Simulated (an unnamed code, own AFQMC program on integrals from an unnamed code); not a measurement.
# BPN (quartet): AFQMC on the coupled-cluster ladder, cc-pVDZ, part 2 of 2

unnamed code, Gaussian basis, and an in-house AFQMC program on its integrals; all values are calculated; cc-pVDZ, frozen cores. The steps go on from the part before.

## 9. CCSDT(Q) on UHF

File in.yaml:

```yaml
crystal:
  periodic: [false, false, false]
  atoms:
    - {symbol: N, position_ang: [0.000000, 0.000000, 1.503167]}
    - {symbol: B, position_ang: [0.000000, 0.000000, 0.169267]}
    - {symbol: P, position_ang: [0.000000, 0.000000, -1.672433]}
basis:
  gaussian: {orbitals: cc-pVDZ}
magnetization: {spin_polarized: true, initial_magnetization: 3}
correlation: {method: ccsdt_q, electrons: outside_noble_gas}
```

Launch:

```sh
> dft run in.yaml --threads 1 --pin off --events-out ev --progress --plain --max-ram 1382MiB
```

The program printed, shortened:

```text
Functional definition: HF
  name "HF"
  cite "Fock, Z. Phys. 61, 126 (1930) doi:10.1007/BF01340294"
  parent pbe
[...]
829 factors; integrals over basis functions are off by at most 1.8e-7 eV
[...]
mean field -11423.20301565 eV, -419.7949678999 hartree, gradient 1.9e-6 eV, S^2 3.974812; 15 other end points of the search recorded, 0 dependent functions left out
determinant -11423.20301565 eV, -419.7949678999 hartree, with singles and doubles -11431.26388400 eV, -420.0911993480 hartree
determinant -11422.05743726 eV, -419.7528686707 hartree, with singles and doubles -11430.47273100 eV, -420.0621250117 hartree
determinant -11420.79440226 eV, -419.7064529907 hartree, with singles and doubles -11429.62053157 eV, -420.0308072603 hartree
determinant -11419.62340466 eV, -419.6634196225 hartree, with singles and doubles -11427.60877429 eV, -419.9568765437 hartree
7 core orbitals not correlated: weight in the atoms' cores, before any rotation towards them, 1.000 or more for the frozen orbitals, at most 0.000 for the correlated occupied ones
reference -11423.20301565 eV, -419.7949678999 hartree; 8, 5 occupied and 31, 34 virtual orbitals, 829 factors
second order -6.77568734 eV of doubles, -0.00000000 eV of singles
cycle   1  -7.49400589 eV  change   -7.2e-1 eV  update   1.0e-1
[...]
cycle  21  -8.41961229 eV  change    5.9e-7 eV  update   1.0e-6
perturbative correction -0.02876129 eV, -0.0010569577 hartree
Total energy: -11431.65138922 eV, -420.1054399023 hartree
```

Wall time 49 s (1 thread of Arm Neoverse V1, shared host); peak memory 0.51 GiB.

From the report: ⟨S²⟩ of the determinant 3.975 (pure quartet: 3.75); correlation -8.4484 eV; T1 0.045; largest double amplitude 0.10.

## 10. Phaseless AFQMC, CISD trial on UHF

It reads the integrals that the CCSD(T) run on this determinant wrote.

Launch:

```sh
> afqmc ham --method phaseless --trial cisd --walkers 60 --populations 1 --least-time 40 --time-step 0.005 --steps-per-block 50 --equilibration-blocks 28 --max-blocks 300 --target-error 0.00043 --factor-cut 1e-05 --start spin_pure --seed 7427 --release-times 0.24,0.51,0.99,1.62,2.4 --release-step 0.03 --release-every 4 --taylor-order 6
```

The program printed:

```text
orbitals 39  electrons 8 5  factors 298 of 461
reference energy -419.79496697 Eh
CCSD correlation -0.29656168 Eh in 15 cycles, weight of the determinant in the CISD state 0.8182
energy of the start -420.077290 Eh
 block  time / (1/Eh)  mean weight  energy / Eh
     1     0.250  1.0023  -420.079892
     2     0.500  0.9982  -420.087456
     3     0.750  0.9987  -420.097039
     4     1.000  1.0019  -420.094770
     5     1.250  1.0028  -420.096343
     6     1.500  1.0010  -420.109423
     7     1.750  0.9998  -420.111528
     8     2.000  0.9997  -420.111392
     9     2.250  1.0005  -420.111561
    10     2.500  0.9983  -420.103376
    17     4.250  0.9979  -420.101849
    25     6.250  1.0025  -420.105505
    33     8.250  1.0012  -420.109000
    41    10.250  1.0021  -420.103868
    49    12.250  0.9990  -420.102531
    57    14.250  0.9982  -420.095574
    65    16.250  1.0019  -420.095191
    73    18.250  1.0017  -420.099665
    81    20.250  0.9996  -420.094795
    89    22.250  1.0020  -420.107299
    97    24.250  1.0013  -420.099819
   105    26.250  0.9982  -420.103661
   113    28.250  1.0000  -420.099160
   121    30.250  1.0000  -420.099013
   129    32.250  1.0011  -420.099501
   137    34.250  1.0006  -420.114343
   145    36.250  0.9962  -420.108310
   153    38.250  1.0005  -420.105275
   161    40.250  1.0019  -420.107165
   169    42.250  0.9969  -420.111622
   177    44.250  1.0002  -420.097286
   185    46.250  1.0000  -420.102028
   193    48.250  0.9992  -420.116372
   201    50.250  0.9978  -420.095094
   209    52.250  0.9978  -420.104389
   217    54.250  0.9985  -420.103033
   225    56.250  1.0026  -420.107850
   233    58.250  1.0014  -420.106658
   241    60.250  1.0033  -420.101026
   249    62.250  1.0017  -420.107331
   257    64.250  1.0012  -420.108319
   265    66.250  0.9981  -420.096766
   273    68.250  1.0003  -420.109885
   281    70.250  0.9983  -420.116488
   289    72.250  1.0004  -420.108529
   297    74.250  1.0006  -420.110991
   305    76.250  1.0007  -420.106327
   313    78.250  0.9995  -420.102469
   321    80.250  0.9986  -420.101953
blocks merged  error / Eh  count
     1  0.000391  300
     2  0.000483  150
     4  0.000593  75
     8  0.000620  37
    16  0.000562  18
    32  0.000621  9
released: time / (1/Eh)  energy / Eh  error  mean overlap
  0.24  -420.104379  0.000694  0.9946
  0.51  -420.103023  0.000679  1.0031
  0.99  -420.103831  0.000777  1.0099
  1.62  -420.104212  0.000980  1.0086
  2.40  -420.103469  0.001333  1.0305
energy -420.103841 +/- 0.000620 Eh
```

Energy -11431.6079 ± 0.0169 eV. Caveats: constraint bias not in the error.

## 11. Phaseless AFQMC, single-determinant trial on UHF

It reads the integrals that the CCSD(T) run on this determinant wrote.

Launch:

```sh
> afqmc ham --method phaseless --trial hf --walkers 120 --populations 1 --least-time 40 --time-step 0.005 --steps-per-block 20 --equilibration-blocks 112 --max-blocks 600 --target-error 0.00129 --factor-cut 1e-05 --start spin_pure --seed 5780 --taylor-order 6
```

The program printed:

```text
orbitals 39  electrons 8 5  factors 298 of 461
reference energy -419.79496697 Eh
CCSD correlation -0.29656168 Eh in 15 cycles, weight of the determinant in the CISD state 0.8182
energy of the start -419.800251 Eh
 block  time / (1/Eh)  mean weight  energy / Eh
     1     0.100  1.0006  -419.862557
     2     0.200  1.0004  -419.918686
     3     0.300  1.0023  -419.953257
     4     0.400  1.0011  -419.977672
     5     0.500  1.0032  -419.997011
     6     0.600  1.0012  -420.015624
     7     0.700  1.0026  -420.042266
     8     0.800  1.0019  -420.067517
     9     0.900  1.0002  -420.065670
    10     1.000  1.0017  -420.065372
    18     1.800  0.9995  -420.079238
    35     3.500  0.9992  -420.089243
    52     5.200  1.0001  -420.078991
    69     6.900  1.0014  -420.122197
    86     8.600  0.9995  -420.103798
   103    10.300  0.9993  -420.120404
   120    12.000  1.0024  -420.098390
   137    13.700  1.0020  -420.096207
   154    15.400  0.9994  -420.081987
   171    17.100  1.0003  -420.132553
   188    18.800  1.0021  -420.075321
   205    20.500  1.0008  -420.138958
   222    22.200  0.9983  -420.117053
   239    23.900  1.0048  -420.127134
   256    25.600  0.9965  -420.118100
   273    27.300  0.9981  -420.091656
   290    29.000  1.0016  -420.064432
   307    30.700  0.9991  -420.098881
   324    32.400  1.0003  -420.102790
   341    34.100  1.0025  -420.147212
   358    35.800  1.0016  -420.147303
   375    37.500  1.0015  -420.117341
   392    39.200  1.0000  -420.085459
   409    40.900  0.9966  -420.103345
   426    42.600  1.0009  -420.117796
   443    44.300  0.9980  -420.092227
   460    46.000  0.9971  -420.136759
   477    47.700  1.0029  -420.135699
   494    49.400  1.0006  -420.102778
   511    51.100  1.0012  -420.106528
   528    52.800  1.0002  -420.111921
   545    54.500  0.9995  -420.074099
   562    56.200  0.9964  -420.076114
   579    57.900  0.9991  -420.056649
   596    59.600  0.9984  -420.114158
   613    61.300  1.0000  -420.094877
   630    63.000  0.9989  -420.052780
   647    64.700  0.9972  -420.096534
   664    66.400  0.9974  -420.111462
   681    68.100  0.9979  -420.084736
   698    69.800  1.0017  -420.072883
blocks merged  error / Eh  count
     1  0.000894  600
     2  0.001185  300
     4  0.001521  150
     8  0.001920  75
    16  0.002167  37
    32  0.002486  18
    64  0.002623  9
energy -420.100623 +/- 0.002486 Eh
```

Energy -11431.5203 ± 0.0677 eV. Caveats: constraint bias not in the error; error above the target.

## 12. Free-projection AFQMC, CISD trial on UHF

It reads the integrals that the CCSD(T) run on this determinant wrote.

Launch:

```sh
> afqmc ham --method free --trial cisd --walkers 60 --time-step 0.03 --max-blocks 80 --target-error 0.00043 --factor-cut 1e-05 --seed 3591 --times 0,0.21,0.42,0.81,1.2,1.8,2.4,3 --taylor-order 8
```

The program printed:

```text
orbitals 39  electrons 8 5  factors 298 of 461
reference energy -419.79496697 Eh
CCSD correlation -0.29656168 Eh in 15 cycles, weight of the determinant in the CISD state 0.8182
repeat  energy at the last time / Eh  error
    10  -420.104766  0.004085
    20  -420.107354  0.002336
    30  -420.106679  0.001812
    40  -420.106440  0.001580
    50  -420.105614  0.001618
    60  -420.105782  0.001437
    70  -420.105566  0.001240
    80  -420.105294  0.001107
time / (1/Eh)  energy / Eh  error  mean overlap
  0.00  -420.091814  0.000313  1.2231
  0.21  -420.096939  0.000417  1.2301
  0.42  -420.100028  0.000413  1.2302
  0.81  -420.102678  0.000409  1.2306
  1.20  -420.103796  0.000496  1.2416
  1.80  -420.104408  0.000637  1.2665
  2.40  -420.104122  0.000731  1.2971
  3.00  -420.105294  0.001107  1.3205
energy -420.105294 +/- 0.001107 Eh
```

Energy -11431.6474 ± 0.0301 eV. Caveats: remainder of the start not in the error; start is not spin pure; error above the target.

## 13. AFQMC on the ladder

On the UHF determinant, counted from CCSDT(Q) (a yardstick, not exact):

```
                                                             level  energy (eV)  from CCSDT(Q) (meV)  statistical error (meV)
                                                                HF  -11423.2030              +8448.4                                  
                                                               MP2  -11429.9787              +1672.7                                  
                                                              CCSD  -11431.2729               +378.5                                  
                                                           CCSD(T)  -11431.5670                +84.3                                  
                                                          CCSDT(Q)  -11431.6514                  0.0                                  
               Phaseless AFQMC, CISD trial, step 0.005, 60 walkers  -11431.6079                +43.5                     16.9
Phaseless AFQMC, single-determinant trial, step 0.005, 120 walkers  -11431.5203               +131.1                     67.7
          Free-projection AFQMC, CISD trial, step 0.03, 60 walkers  -11431.6474                 +4.0                     30.1
```

The functionals' totals stand on their own zeros and serve differences with other points: PBE -11443.649 eV; r2SCAN -11448.882 eV; PBE0 -11444.581 eV; B3LYP -11451.310 eV; wB97M-V -11449.518 eV; B2PLYP -11445.065 eV.

## 14. Results

What follows sums up all 2 parts.

```
                                                      quantity              value
                                  CCSD(T) on UHF from CCSDT(Q)          +84.3 meV
              Phaseless AFQMC, CISD trial on UHF from CCSDT(Q)   +43.5 ± 16.9 meV
Phaseless AFQMC, single-determinant trial on UHF from CCSDT(Q)  +131.1 ± 67.7 meV
        Free-projection AFQMC, CISD trial on UHF from CCSDT(Q)    +4.0 ± 30.1 meV
```

In words: On UHF the phaseless walk with the CISD trial lies +43.5 meV from CCSDT(Q), within three error bars. Free projection has no constraint; at the last time it gives +4.0 ± 30.1 meV, and from a start that isn't spin pure other spins can mix in. Error bars are statistical and leave out the constraint, the time step and what remains of the start.
